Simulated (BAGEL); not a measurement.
# C5H6 (SMILES C1=CC2CC12): HF/3-21G (density fitting with cc-pvqz-jkfit)

Aim: the vertical ionisation energy of C5H6 at HF/3-21G (density fitting with cc-pvqz-jkfit), from 2 runs. 

The results are computed with BAGEL 1.2.2.

1 further run of the same task is left out (set aside as unsound or not needed).

**Measured values to compare with.**

NIST CCCBDB quotes, for the gas: dipole moment 0.4 D.

How close the calculation comes is told below.

### Step 1. The molecule

The species is C5H6 (11 atoms), meant as a singlet with charge 0. SMILES: `C1=CC2CC12`. The shape is that of a PBE0-D4/def2-TZVP optimisation.

Bond lengths: C1–C2 1.337 Å, C2–C3 1.511 Å, C3–C4 1.507 Å, C1–C5 1.511 Å, C3–C5 1.512 Å, C4–C5 1.507 Å, C1–H6 1.083 Å, C2–H7 1.083 Å, C3–H8 1.081 Å, C4–H9 1.085 Å, C4–H10 1.087 Å, C5–H11 1.081 Å. Some angles: C1–C2–C3 93.3°, C2–C1–C5 93.3°, C2–C3–C4 109.1°, C2–C3–C5 86.7°, C4–C3–C5 59.9°, C3–C4–C5 60.2°, C1–C5–C3 86.7°, C1–C5–C4 109.1°, C3–C5–C4 59.9°, C1–C2–H7 133.9°.

### Step 2. The energy at HF/3-21G (density fitting with cc-pvqz-jkfit)

Input file input.json:

```json
{ "bagel" : [

{
  "title" : "molecule",
  "basis" : "3-21g",
  "df_basis" : "cc-pvqz-jkfit",
  "angstrom" : "true",
  "geometry" : [
    { "atom" : "C", "xyz" : [      -0.775430,       0.257690,      -1.077650 ] },
    { "atom" : "C", "xyz" : [      -0.823310,      -0.948120,      -0.502220 ] },
    { "atom" : "C", "xyz" : [       0.469570,      -0.737160,       0.251180 ] },
    { "atom" : "C", "xyz" : [       0.353180,       0.507710,       1.093220 ] },
    { "atom" : "C", "xyz" : [       0.523760,       0.626810,      -0.399740 ] },
    { "atom" : "H", "xyz" : [      -1.478230,       0.838770,      -1.662710 ] },
    { "atom" : "H", "xyz" : [      -1.579880,      -1.721260,      -0.441070 ] },
    { "atom" : "H", "xyz" : [       1.295670,      -1.427440,       0.353340 ] },
    { "atom" : "H", "xyz" : [      -0.604660,       0.757910,       1.537840 ] },
    { "atom" : "H", "xyz" : [       1.223850,       0.759660,       1.693780 ] },
    { "atom" : "H", "xyz" : [       1.395470,       1.085430,      -0.845960 ] }
  ]
},

{ "title" : "hf" },

{ "title" : "print", "file" : "orbitals.molden", "orbitals" : "true" }

]}
```

On the command line:

```console
BAGEL_NUM_THREADS=1 BAGEL input.json > input.out
```

Standard output:

```text
* using 1 threads per process

  ===============================================================
  ===============================================================

  *** Geometry ***

  { "atom" : "C", "xyz" : [     -1.465350,      0.486964,     -2.036463 ] },
  { "atom" : "C", "xyz" : [     -1.555830,     -1.791687,     -0.949058 ] },
  { "atom" : "C", "xyz" : [      0.887359,     -1.393031,      0.474661 ] },
  { "atom" : "C", "xyz" : [      0.667413,      0.959433,      2.065886 ] },
  { "atom" : "C", "xyz" : [      0.989763,      1.184499,     -0.755399 ] },
  { "atom" : "H", "xyz" : [     -2.793450,      1.585046,     -3.142067 ] },
  { "atom" : "H", "xyz" : [     -2.985541,     -3.252710,     -0.833502 ] },
  { "atom" : "H", "xyz" : [      2.448461,     -2.697471,      0.667716 ] },
  { "atom" : "H", "xyz" : [     -1.142642,      1.432242,      2.906096 ] },
  { "atom" : "H", "xyz" : [      2.312741,      1.435549,      3.200780 ] },
  { "atom" : "H", "xyz" : [      2.637056,      2.051165,     -1.598633 ] },

  Number of auxiliary basis functions:      836

  Since a DF basis is specified, we compute 2- and 3-index integrals:
    o Being stored without compression. Storage requirement is 0.022 GB

  Number of basis functions:       57
  Number of electrons      :       36

    * METHOD: MOLECULE                             1.17

  *** RHF ***

  === Nuclear Repulsion ===
   161.0620011538

      * DIIS with orbital gradients will be used.

  === RHF iteration (3-21g) ===
      0       -191.54629793          0.01557136           0.12
      1       -191.61295761          0.00369333           0.12
      2       -191.61812217          0.00148213           0.11
      3       -191.61880164          0.00012810           0.11
      4       -191.61881041          0.00004643           0.12
      5       -191.61881130          0.00000737           0.11
      6       -191.61881134          0.00000237           0.11
      7       -191.61881134          0.00000028           0.13
      8       -191.61881134          0.00000011           0.15
      9       -191.61881134          0.00000004           0.31
     10       -191.61881134          0.00000001           0.14
    * SCF iteration converged.

    * Permanent dipole moment:
           (   -0.066598,    -0.060808,    -0.132990) a.u.

    * METHOD: HF                                   1.76

    * METHOD: PRINT                                0.01

  ===============================================================
```

Wall time 3.3 s (1 thread of Intel Xeon Platinum 8259CL at 2.50GHz (Skylake/Cascade Lake), shared host); peak memory 0.13 GiB.

### Step 3. The doublet cation

Input file input.json:

```json
{ "bagel": [

{
  "title": "molecule",
  "basis": "3-21g",
  "df_basis": "cc-pvqz-jkfit",
  "angstrom": true,
  "geometry": [
    { "atom": "C", "xyz": [   -0.775430,    0.257690,   -1.077650 ] },
    { "atom": "C", "xyz": [   -0.823310,   -0.948120,   -0.502220 ] },
    { "atom": "C", "xyz": [    0.469570,   -0.737160,    0.251180 ] },
    { "atom": "C", "xyz": [    0.353180,    0.507710,    1.093220 ] },
    { "atom": "C", "xyz": [    0.523760,    0.626810,   -0.399740 ] },
    { "atom": "H", "xyz": [   -1.478230,    0.838770,   -1.662710 ] },
    { "atom": "H", "xyz": [   -1.579880,   -1.721260,   -0.441070 ] },
    { "atom": "H", "xyz": [    1.295670,   -1.427440,    0.353340 ] },
    { "atom": "H", "xyz": [   -0.604660,    0.757910,    1.537840 ] },
    { "atom": "H", "xyz": [    1.223850,    0.759660,    1.693780 ] },
    { "atom": "H", "xyz": [    1.395470,    1.085430,   -0.845960 ] }
  ]
},
{
  "title": "uhf",
  "charge": 1,
  "nopen": 1
},
{
  "title": "print",
  "file": "orbitals.molden",
  "orbitals": true
}

]}
```

On the command line:

```console
BAGEL_NUM_THREADS=1 BAGEL input.json > input.out
```

Standard output:

```text
* using 1 threads per process

  ===============================================================
  ===============================================================

  *** Geometry ***

  { "atom" : "C", "xyz" : [     -1.465350,      0.486964,     -2.036463 ] },
  { "atom" : "C", "xyz" : [     -1.555830,     -1.791687,     -0.949058 ] },
  { "atom" : "C", "xyz" : [      0.887359,     -1.393031,      0.474661 ] },
  { "atom" : "C", "xyz" : [      0.667413,      0.959433,      2.065886 ] },
  { "atom" : "C", "xyz" : [      0.989763,      1.184499,     -0.755399 ] },
  { "atom" : "H", "xyz" : [     -2.793450,      1.585046,     -3.142067 ] },
  { "atom" : "H", "xyz" : [     -2.985541,     -3.252710,     -0.833502 ] },
  { "atom" : "H", "xyz" : [      2.448461,     -2.697471,      0.667716 ] },
  { "atom" : "H", "xyz" : [     -1.142642,      1.432242,      2.906096 ] },
  { "atom" : "H", "xyz" : [      2.312741,      1.435549,      3.200780 ] },
  { "atom" : "H", "xyz" : [      2.637056,      2.051165,     -1.598633 ] },

  Number of auxiliary basis functions:      836

  Since a DF basis is specified, we compute 2- and 3-index integrals:
    o Being stored without compression. Storage requirement is 0.022 GB

  Number of basis functions:       57
  Number of electrons      :       36

    * METHOD: MOLECULE                             0.98

  *** Open-shell HF ***

  === Nuclear Repulsion ===
   161.0620011538

      * DIIS with orbital gradients will be used.

  === UHF iteration (3-21g) ===
      0       -191.25652010          0.02698223           0.22
      1       -191.32505461          0.00755460           0.18
      2       -191.33048592          0.00238956           0.18
      3       -191.33155093          0.00142293           0.18
      4       -191.33205018          0.00078930           0.18
      5       -191.33266269          0.00061530           0.18
      6       -191.33314016          0.00030457           0.19
      7       -191.33327621          0.00017537           0.19
      8       -191.33332195          0.00009851           0.18
      9       -191.33333739          0.00005183           0.22
     10       -191.33334253          0.00002409           0.26
     11       -191.33334355          0.00000931           0.26
     12       -191.33334363          0.00000670           0.26
     13       -191.33334371          0.00000323           0.26
     14       -191.33334372          0.00000241           0.26
     15       -191.33334373          0.00000156           0.26
     16       -191.33334373          0.00000070           0.25
     17       -191.33334373          0.00000027           0.26
     18       -191.33334373          0.00000009           0.26
     19       -191.33334373          0.00000004           0.26
     20       -191.33334373          0.00000002           0.26
     21       -191.33334373          0.00000001           0.25
     22       -191.33334373          0.00000001           0.26
    * SCF iteration converged.

    * S^2 (UHF) is 0.7584

    * Permanent dipole moment:
           (    0.400116,     0.138912,     0.324310) a.u.

    * METHOD: UHF                                  5.52

    * METHOD: PRINT                                0.01

  ===============================================================
```

It took 6.9 s on 1 thread of Intel Xeon Platinum 8259CL at 2.50GHz (Skylake/Cascade Lake), shared host; peak memory 0.13 GiB.

### Step 4. Outcome

Level: HF/3-21G (density fitting with cc-pvqz-jkfit).

| quantity | value |
| --- | --- |
| singlet C5H6: total energy | -191.61881 Eh |
| singlet C5H6: dipole moment | 0.41 D |
| singlet C5H6: HOMO energy | -8.78 eV |
| singlet C5H6: LUMO energy | 4.44 eV |
| singlet C5H6: HOMO–LUMO gap | 13.22 eV |
| doublet cation: total energy | -191.33334 Eh |
| doublet cation: ⟨S²⟩ | 0.758 |
| vertical ionisation energy (to the doublet cation) | 7.768 eV |

In words: Removing an electron at fixed nuclei costs 7.77 eV (749 kJ/mol). −ε(HOMO) before ionisation, 8.78 eV, is 1.02 eV above this ionisation energy. At HF/3-21G: Experiment gives 0.40 D for the dipole moment (NIST CCCBDB), so the computed value is within 0.01 D.
